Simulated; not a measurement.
**SiO+ (quartet): one geometry, many settings at distance Si1–O2 = 2.366 Å**

What do other methods and options give for SiO+ (quartet) at this geometry, and how long do they take?

Computed with an electronic-structure code, Gaussian basis. Level: the settings change from run to run.

19 further runs of the same task are left out: 12 that didn't finish, 7 set aside as unsound or not needed.

## (1) The system

The geometry derives from a PBE0/def2-TZVP stationary point (not a proven minimum). One bond is set to the value named and the two fragments are kept rigid.

2 atoms, charge 1, spin multiplicity 4.

Atoms are counted from 1 here; the program's logs count them from 0.

No contacts short enough for the rule that draws bonds.

## (2) MRCISD+Q(relaxed)(5,4)/6-31G

Contents of in.yaml:

```yaml
crystal:
  periodic: [false, false, false]
  atoms:
    - {symbol: Si, position_ang: [0.000000, 0.000000, 0.000000]}
    - {symbol: O, position_ang: [0.000000, 0.000000, 2.366000]}
basis:
  gaussian: {orbitals: 6-31G}
total_charge: 1
magnetization: {spin_polarized: false, initial_magnetization: 3}
correlation: {method: fic_mrcisd_q_relaxed, electrons: outside_noble_gas, active_space: {window: {electrons: 5, orbitals: 4}}}
```

Launch:

```console
dft run in.yaml --threads 1 --pin off --events-out ev --progress --plain --max-ram 2393MiB
```

The log of the run (excerpt; [...] marks lines left out):

```text
Functional definition: HF
  name "HF"
  cite "Fock, Z. Phys. 61, 126 (1930) doi:10.1007/BF01340294"
  parent pbe
[...]
215 factors; integrals over basis functions are off by at most 2.2e-4 eV
[...]
mean field -9886.75447954 eV, -363.3315256402 hartree, gradient 5.7e-7 eV, S^2 3.750000; 20 other end points of the search recorded, 0 dependent functions left out
reference -9886.75447954 eV, -363.3315256402 hartree; 12, 9 occupied and 10, 13 virtual orbitals, 215 factors
state -9886.75447954 eV, -363.3315256402 hartree
contracted CI cycle   1: correlation 0.00000000 eV, 0.0000000000 hartree, residual 1.29e1 eV
contracted CI cycle   2: correlation -2.35045206 eV, -0.0863775201 hartree, residual 2.32e0 eV
contracted CI cycle   3: correlation -2.47816751 eV, -0.0910709764 hartree, residual 8.14e-1 eV
contracted CI cycle   4: correlation -2.49331925 eV, -0.0916277924 hartree, residual 2.81e-1 eV
contracted CI cycle   5: correlation -2.49529376 eV, -0.0917003545 hartree, residual 9.98e-2 eV
contracted CI cycle   6: correlation -2.49558685 eV, -0.0917111251 hartree, residual 4.84e-2 eV
contracted CI cycle   7: correlation -2.49569377 eV, -0.0917150543 hartree, residual 3.76e-2 eV
contracted CI cycle   8: correlation -2.49574339 eV, -0.0917168781 hartree, residual 1.98e-2 eV
contracted CI cycle   9: correlation -2.49575421 eV, -0.0917172756 hartree, residual 7.68e-3 eV
contracted CI cycle  10: correlation -2.49575563 eV, -0.0917173276 hartree, residual 3.25e-3 eV
contracted CI cycle  11: correlation -2.49575588 eV, -0.0917173368 hartree, residual 1.02e-3 eV
state -9886.75447954 eV, -363.3315256402 hartree; corrected -9889.40529932 eV, -363.4289414704 hartree
WARN: 1 active orbitals are nearly empty or full. The corrections depend on them more than the energy does, and are more stable in an active space without them
Total energy: -9889.40529932 eV, -363.4289414704 hartree
```

Run time: 0.76 s. Hardware: 1 thread of Intel Xeon 6975P-C, shared host.

From the report: 1 determinant; active occupations 2.00, 1.00, 1.00, 1.00. The report marks this result as in doubt.

## (3) CASSCF(3,5)/6-31G

Contents of in.yaml:

```yaml
crystal:
  periodic: [false, false, false]
  atoms:
    - {symbol: Si, position_ang: [0.000000, 0.000000, 0.000000]}
    - {symbol: O, position_ang: [0.000000, 0.000000, 2.366000]}
basis:
  gaussian: {orbitals: 6-31G}
total_charge: 1
magnetization: {spin_polarized: false, initial_magnetization: 3}
correlation: {active_space: {window: {electrons: 3, orbitals: 5}, states: [{multiplicity: 4, weights: [1, 1, 0.5, 1]}]}}
output: {forces: true}
```

Same command.

The log of the run (excerpt; [...] marks lines left out):

```text
Functional definition: HF
  name "HF"
  cite "Fock, Z. Phys. 61, 126 (1930) doi:10.1007/BF01340294"
  parent pbe
[...]
381 factors; integrals over basis functions are off by at most 3.0e-8 eV
[...]
mean field -9886.75462600 eV, -363.3315310225 hartree, gradient 9.0e-7 eV, S^2 3.750000; 20 other end points of the search recorded, 0 dependent functions left out
reference -9886.75462600 eV, -363.3315310225 hartree; 12, 9 occupied and 10, 13 virtual orbitals, 381 factors
state -9885.87564854 eV, -363.2992291965 hartree
state -9885.81636934 eV, -363.2970507262 hartree
state -9884.77973923 eV, -363.2589552725 hartree
state -9876.30240056 eV, -362.9474188223 hartree
[...]
Total energy: -9882.96693944 eV, -363.1923361089 hartree
Atom 0 at     0.000000     0.000000     0.000000 Å, force    -0.000000    -0.000000    -0.724635 eV/Å
Atom 1 at     0.000000     0.000000     2.366000 Å, force     0.000000     0.000000     0.724635 eV/Å
Dipole moment:     0.000000     0.000000    -0.352721 e Å
```

Wall time 1 s (1 thread of Intel Xeon 6975P-C, shared host).

From the report: 10 determinants; active occupations (of the averaged states) 1.00, 0.71, 0.57, 0.57, 0.14.

## (4) CCSD/cc-pVDZ

Contents of in.yaml:

```yaml
crystal:
  periodic: [false, false, false]
  atoms:
    - {symbol: Si, position_ang: [0.000000, 0.000000, 0.000000]}
    - {symbol: O, position_ang: [0.000000, 0.000000, 2.366000]}
basis:
  gaussian: {orbitals: cc-pVDZ, fitting: {mean_field: def2-universal-jkfit}, point_charges: [{charge: -1.00, position_ang: [4.678, -0.288, 0.958]}]}
total_charge: 1
magnetization: {spin_polarized: false, initial_magnetization: 3}
hamiltonian: {xc: {name: r2SCAN}}
correlation: {method: ccsd, electrons: outside_noble_gas}
```

Same command.

The log of the run (excerpt; [...] marks lines left out):

```text
Functional definition: r2SCAN
  name "r2SCAN"
  cite "Furness, Kaplan, Ning, Perdew & Sun, J. Phys. Chem. Lett. 11, 8208 (2020) doi:10.1021/acs.jpclett.0c02405"
  cite "Furness, Kaplan, Ning, Perdew & Sun, J. Phys. Chem. Lett. 11, 9248 (2020) doi:10.1021/acs.jpclett.0c03077"
  parent r2scan
[...]
205 factors; integrals over basis functions are off by at most 9.2e-2 eV
[...]
mean field -9910.50480787 eV, -364.2043341076 hartree, gradient 9.5e-6 eV, S^2 3.750000; 7 other end points of the search recorded, 0 dependent functions left out
[...]
6 core orbitals not correlated: weight in the atoms' cores, before any rotation towards them, 1.000 or more for the frozen orbitals, at most 0.000 for the correlated occupied ones
reference -9890.48184464 eV, -363.4685037813 hartree; 6, 3 occupied and 20, 23 virtual orbitals, 205 factors
second order -4.13967760 eV of doubles, -0.35586304 eV of singles
cycle   1  -5.02140020 eV  change   -5.3e-1 eV  update   7.1e-2
[...]
cycle  20  -5.30096417 eV  change    1.2e-7 eV  update   5.8e-6
Total energy: -9895.78280881 eV, -363.6633106213 hartree
```

Run time: 2.6 s. Hardware: 1 thread of Intel Xeon 6975P-C, shared host.

From the report: correlation -5.3010 eV; T1 0.027; largest double amplitude 0.08. The orbitals are Kohn-Sham ones, so correlation energy and T1 don't compare with those on Hartree-Fock orbitals.

## (5) CCSDT on ROHF/STO-3G

Contents of in.yaml:

```yaml
crystal:
  periodic: [false, false, false]
  atoms:
    - {symbol: Si, position_ang: [0.000000, 0.000000, 0.000000]}
    - {symbol: O, position_ang: [0.000000, 0.000000, 2.366000]}
basis:
  gaussian: {orbitals: STO-3G, fitting: {mean_field: def2-universal-jkfit}, point_charges: [{charge: -1.00, position_ang: [4.900, 0.300, 0.820]}]}
total_charge: 1
magnetization: {spin_polarized: false, initial_magnetization: 3}
correlation: {method: ccsdt, electrons: valence}
scf: {lower_state_search: off}
```

Launched as before.

The log of the run (excerpt; [...] marks lines left out):

```text
Functional definition: HF
  name "HF"
  cite "Fock, Z. Phys. 61, 126 (1930) doi:10.1007/BF01340294"
  parent pbe
[...]
205 factors; integrals over basis functions are off by at most 7.5e-3 eV
[...]
mean field -9776.19948302 eV, -359.2687044548 hartree, gradient 1.2e-6 eV, S^2 3.750000; 0 other end points of the search recorded, 0 dependent functions left out
6 core orbitals not correlated: weight in the atoms' cores, before any rotation towards them, 1.000 or more for the frozen orbitals, at most 0.000 for the correlated occupied ones
reference -9776.19948302 eV, -359.2687044548 hartree; 6, 3 occupied and 2, 5 virtual orbitals, 205 factors
second order -0.46410759 eV of doubles, -0.01418368 eV of singles
cycle   1  -0.65417639 eV  change   -1.8e-1 eV  update   5.1e-2
[...]
cycle  34  -0.81178287 eV  change   -6.0e-7 eV  update   6.7e-7
Total energy: -9777.01126589 eV, -359.2985369251 hartree
Checks for a lower state left out: stability, starts, cluster_reference, orbital_swaps, neighbouring_geometries, increment
```

Run time: 0.21 s. Hardware: 1 thread of Intel Xeon 6975P-C, shared host.

From the report: correlation -0.8118 eV; T1 0.012; largest double amplitude 0.09.

## (6) CASCI(3,9)/6-31G

Contents of in.yaml:

```yaml
crystal:
  periodic: [false, false, false]
  atoms:
    - {symbol: Si, position_ang: [0.000000, 0.000000, 0.000000]}
    - {symbol: O, position_ang: [0.000000, 0.000000, 2.366000]}
basis:
  gaussian: {orbitals: 6-31G}
total_charge: 1
magnetization: {spin_polarized: false, initial_magnetization: 3}
hamiltonian: {pseudopotentials: {relativity: scalar}}
correlation: {active_space: {window: {electrons: 3, orbitals: 9}, fixed_orbitals: true}}
accuracy: high
output: {forces: true}
```

Same command.

The log of the run (excerpt; [...] marks lines left out):

```text
Functional definition: HF
  name "HF"
  cite "Fock, Z. Phys. 61, 126 (1930) doi:10.1007/BF01340294"
  parent pbe
[...]
391 factors; integrals over basis functions are off by at most 3.5e-9 eV
[...]
mean field -9902.93721784 eV, -363.9262303036 hartree, gradient 1.1e-8 eV, S^2 3.750000; 21 other end points of the search recorded, 0 dependent functions left out
reference -9902.93721784 eV, -363.9262303036 hartree; 12, 9 occupied and 10, 13 virtual orbitals, 391 factors
state -9902.93744287 eV, -363.9262385732 hartree
[...]
Total energy: -9902.93744287 eV, -363.9262385732 hartree
Relativity: scalar
Atom 0 at     0.000000     0.000000     0.000000 Å, force     0.000000     0.000000    -0.676393 eV/Å
Atom 1 at     0.000000     0.000000     2.366000 Å, force    -0.000000    -0.000000     0.676393 eV/Å
Dipole moment:    -0.000000    -0.000000    -0.528253 e Å
```

Wall time 0.66 s (1 thread of Intel Xeon 6975P-C, shared host).

From the report: 19 determinants; active occupations 1.00, 1.00, 1.00, 0.00, 0.00, 0.00, 0.00, 0.00, 0.00.

## (7) CISD/6-31G

Contents of in.yaml:

```yaml
crystal:
  periodic: [false, false, false]
  atoms:
    - {symbol: Si, position_ang: [0.000000, 0.000000, 0.000000]}
    - {symbol: O, position_ang: [0.000000, 0.000000, 2.366000]}
basis:
  gaussian: {orbitals: 6-31G}
total_charge: 1
magnetization: {spin_polarized: false, initial_magnetization: 3}
correlation: {active_space: {ras: {orbitals: [9, 3, 10], electrons: 21, max_holes: 2, max_particles: 2}, fixed_orbitals: true}}
output: {forces: true}
```

The command is unchanged.

The log of the run (excerpt; [...] marks lines left out):

```text
Functional definition: HF
  name "HF"
  cite "Fock, Z. Phys. 61, 126 (1930) doi:10.1007/BF01340294"
  parent pbe
[...]
215 factors; integrals over basis functions are off by at most 2.2e-4 eV
[...]
mean field -9886.75447954 eV, -363.3315256402 hartree, gradient 5.7e-7 eV, S^2 3.750000; 20 other end points of the search recorded, 0 dependent functions left out
reference -9886.75447954 eV, -363.3315256402 hartree; 12, 9 occupied and 10, 13 virtual orbitals, 215 factors
state -9889.36962605 eV, -363.4276305020 hartree
[...]
Total energy: -9889.36962605 eV, -363.4276305020 hartree
Atom 0 at     0.000000     0.000000     0.000000 Å, force     0.000000    -0.000000    -0.578418 eV/Å
Atom 1 at     0.000000     0.000000     2.366000 Å, force     0.000000    -0.000000     0.578418 eV/Å
Dipole moment:     0.000000    -0.000000    -0.473707 e Å
```

Wall time 6 s (1 thread of Intel Xeon 6975P-C, shared host).

From the report: 27,676 determinants.

## (8) BCCD(T) on ROHF/def2-mTZVP

Contents of in.yaml:

```yaml
crystal:
  periodic: [false, false, false]
  atoms:
    - {symbol: Si, position_ang: [0.000000, 0.000000, 0.000000]}
    - {symbol: O, position_ang: [0.000000, 0.000000, 2.366000]}
basis:
  gaussian: {orbitals: def2-mTZVP, fitting: {mean_field: def2-universal-jkfit}}
total_charge: 1
magnetization: {spin_polarized: false, initial_magnetization: 3}
correlation: {method: bccd_t, electrons: outside_noble_gas}
scf: {omitted_lower_state_checks: [cluster_reference]}
```

Same command.

The log of the run (excerpt; [...] marks lines left out):

```text
Functional definition: HF
  name "HF"
  cite "Fock, Z. Phys. 61, 126 (1930) doi:10.1007/BF01340294"
  parent pbe
[...]
205 factors; integrals over basis functions are off by at most 8.8e-1 eV
[...]
mean field -9888.18787096 eV, -363.3842018033 hartree, gradient 1.4e-6 eV, S^2 3.750000; 20 other end points of the search recorded, 0 dependent functions left out
6 core orbitals not correlated: weight in the atoms' cores, before any rotation towards them, 1.000 or more for the frozen orbitals, at most 0.000 for the correlated occupied ones
reference -9888.18787096 eV, -363.3842018033 hartree; 6, 3 occupied and 34, 37 virtual orbitals, 205 factors
second order -4.21462446 eV of doubles, -0.16130817 eV of singles
cycle   1  -5.01244127 eV  change   -6.3e-1 eV  update   6.7e-2
[...]
cycle  15  -5.26689957 eV  change    4.3e-6 eV  update   4.5e-6
perturbative correction -0.10525465 eV, -0.0038680370 hartree
Total energy: -9893.56002518 eV, -363.5816248295 hartree
Checks for a lower state left out: cluster_reference
```

It took 1.6 s on 1 thread of Intel Xeon 6975P-C, shared host.

From the report: correlation -5.3722 eV; largest double amplitude 0.08.

## (9) NEVPT4(SD)(5,7)/6-31G

Contents of in.yaml:

```yaml
crystal:
  periodic: [false, false, false]
  atoms:
    - {symbol: Si, position_ang: [0.000000, 0.000000, 0.000000]}
    - {symbol: O, position_ang: [0.000000, 0.000000, 2.366000]}
basis:
  gaussian: {orbitals: 6-31G}
total_charge: 1
magnetization: {spin_polarized: false, initial_magnetization: 3}
correlation: {method: fic_nevpt4_sd, electrons: valence, active_space: {window: {electrons: 5, orbitals: 7}, states: [{multiplicity: 4, weights: [1, 0.5, 1, 0.5]}, {multiplicity: 6, weights: [1]}], root: 0}}
scf: {lower_state_search: full}
```

Same command.

The log of the run (excerpt; [...] marks lines left out):

```text
Functional definition: HF
  name "HF"
  cite "Fock, Z. Phys. 61, 126 (1930) doi:10.1007/BF01340294"
  parent pbe
[...]
381 factors; integrals over basis functions are off by at most 3.0e-8 eV
[...]
mean field -9886.75462600 eV, -363.3315310225 hartree, gradient 5.7e-7 eV, S^2 3.750000; 29 other end points of the search recorded, 0 dependent functions left out
reference -9886.75462600 eV, -363.3315310225 hartree; 12, 9 occupied and 10, 13 virtual orbitals, 381 factors
state -9887.39730160 eV, -363.3551489152 hartree
state -9887.37990610 eV, -363.3545096422 hartree
state -9886.28680129 eV, -363.3143387816 hartree
state -9883.67738938 eV, -363.2184446627 hartree
state -9887.39730160 eV, -363.3551489152 hartree; corrected -9889.33137029 eV, -363.4262246285 hartree
state -9887.37990610 eV, -363.3545096422 hartree; corrected -9889.32982217 eV, -363.4261677362 hartree
[...]
state -9887.28211105 eV, -363.3509157405 hartree; corrected -9889.20291822 eV, -363.4215041021 hartree
state -9886.67889877 eV, -363.3287480983 hartree; corrected -9888.78658268 eV, -363.4062040533 hartree
state -9886.58122497 eV, -363.3251586523 hartree; corrected -9888.70816155 eV, -363.4033221299 hartree
state -9880.87825314 eV, -363.1155783031 hartree
state -9880.87825314 eV, -363.1155783031 hartree; corrected -9885.16986085 eV, -363.2732919776 hartree
state -9887.39730160 eV, -363.3551489152 hartree; corrected -9889.33137029 eV, -363.4262246285 hartree
state -9887.37990610 eV, -363.3545096422 hartree; corrected -9889.32982217 eV, -363.4261677362 hartree
state -9886.28680129 eV, -363.3143387816 hartree; corrected -9888.20518645 eV, -363.3848381359 hartree
state -9883.67738938 eV, -363.2184446627 hartree; corrected -9885.74274145 eV, -363.2943449513 hartree
state -9883.60486388 eV, -363.2157793995 hartree; corrected -9885.57353515 eV, -363.2881267343 hartree
Total energy: -9889.33137029 eV, -363.4262246285 hartree
```

Wall time 6.5 s (1 thread of Intel Xeon 6975P-C, shared host).

From the report: 62 determinants; active occupations (of the averaged states) 1.58, 1.00, 1.00, 0.64, 0.52, 0.26, 0.00.

## (10) CCSDT(Q)/B/6-31G

Contents of in.yaml:

```yaml
crystal:
  periodic: [false, false, false]
  atoms:
    - {symbol: Si, position_ang: [0.000000, 0.000000, 0.000000]}
    - {symbol: O, position_ang: [0.000000, 0.000000, 2.366000]}
basis:
  gaussian: {orbitals: 6-31G}
total_charge: 1
magnetization: {spin_polarized: false, initial_magnetization: 3}
hamiltonian: {xc: {name: B3LYP}}
correlation: {method: ccsdt_q_b, electrons: outside_noble_gas}
output: {forces: true}
```

The command is unchanged.

The log of the run (excerpt; [...] marks lines left out):

```text
Functional definition: B3LYP
  name "B3LYP"
  cite "Stephens, Devlin, Chabalowski & Frisch, J. Phys. Chem. 98, 11623 (1994) doi:10.1021/j100096a001"
  cite "Becke, Phys. Rev. A 38, 3098 (1988) doi:10.1103/PhysRevA.38.3098"
  cite "Lee, Yang & Parr, Phys. Rev. B 37, 785 (1988) doi:10.1103/PhysRevB.37.785"
  cite "Vosko, Wilk & Nusair, Can. J. Phys. 58, 1200 (1980) doi:10.1139/p80-159"
[...]
381 factors; integrals over basis functions are off by at most 3.0e-8 eV
[...]
mean field -9909.00561993 eV, -364.1492399673 hartree, gradient 5.6e-6 eV, S^2 3.750000; 8 other end points of the search recorded, 0 dependent functions left out
[...]
6 core orbitals not correlated: weight in the atoms' cores, before any rotation towards them, 1.000 or more for the frozen orbitals, at most 0.000 for the correlated occupied ones
reference -9886.53533499 eV, -363.3234722264 hartree; 6, 3 occupied and 10, 13 virtual orbitals, 381 factors
second order -2.06114891 eV of doubles, -0.18110973 eV of singles
cycle   1  -2.52402589 eV  change   -2.8e-1 eV  update   6.8e-2
[...]
cycle  34  -2.81112578 eV  change   -4.2e-8 eV  update   1.5e-7
perturbative correction -0.00143580 eV, -0.0000527645 hartree
[...]
Total energy: -9889.34789657 eV, -363.4268319580 hartree
Atom 0 at     0.000000     0.000000     0.000000 Å, force     0.000000     0.000000    -0.571013 eV/Å
Atom 1 at     0.000000     0.000000     2.366000 Å, force    -0.000000    -0.000000     0.571013 eV/Å
Dipole moment:    -0.000000     0.000000    -0.462571 e Å
```

Wall time 8.5 s (1 thread of Intel Xeon 6975P-C, shared host).

From the report: correlation -2.8126 eV; T1 0.022; largest double amplitude 0.10. The orbitals are Kohn-Sham ones, so correlation energy and T1 don't compare with those on Hartree-Fock orbitals.

## (11) The runs in one table

Where basis and cores are those of an earlier FCI/6-31G run (-9889.3924 eV), and the state is the same kind, the miss against it is given. † marks a result that the program doubts.

```
                                                   level         correlated  functions  energy (eV)  from FCI (meV)    time
                          MRCISD+Q(relaxed)(5,4)/6-31G †  outside noble gas         22   -9889.4053           -12.9  0.76 s
              CASSCF(3,5)/6-31G (mean of several states)                            22   -9882.9669                     1 s
CCSD/cc-pVDZ (beside a point charge, on r2SCAN orbitals)  outside noble gas         32   -9895.7828                   2.6 s
            CCSDT on ROHF/STO-3G (beside a point charge)            valence         14   -9777.0113                  0.21 s
                       CASCI(3,9)/6-31G (relativity set)                            22   -9902.9374                  0.66 s
                                              CISD/6-31G                all         22   -9889.3696                     6 s
                              BCCD(T) on ROHF/def2-mTZVP  outside noble gas         46   -9893.5600                   1.6 s
       NEVPT4(SD)(5,7)/6-31G (lowest root of an average)            valence         22   -9889.3314                   6.5 s
                    CCSDT(Q)/B/6-31G (on B3LYP orbitals)  outside noble gas         22   -9889.3479            44.5   8.5 s
```

## (12) Results

| quantity | value |
| --- | --- |
| runs | 9 |
| quickest | CCSDT on ROHF/STO-3G (beside a point charge), 0.21 s |
| slowest | CCSDT(Q)/B/6-31G (on B3LYP orbitals), 8.5 s |

**Reading.** Total energies in different bases, with other cores or another treatment of relativity can't be set against each other. CCSDT(Q)/B/6-31G (on B3LYP orbitals) took 41 times as long as CCSDT on ROHF/STO-3G (beside a point charge); the jobs differ in more than the method. Among the correlated runs with a miss given, it spans -13 to +45 meV. Cores frozen from Kohn-Sham orbitals shift the total energy.
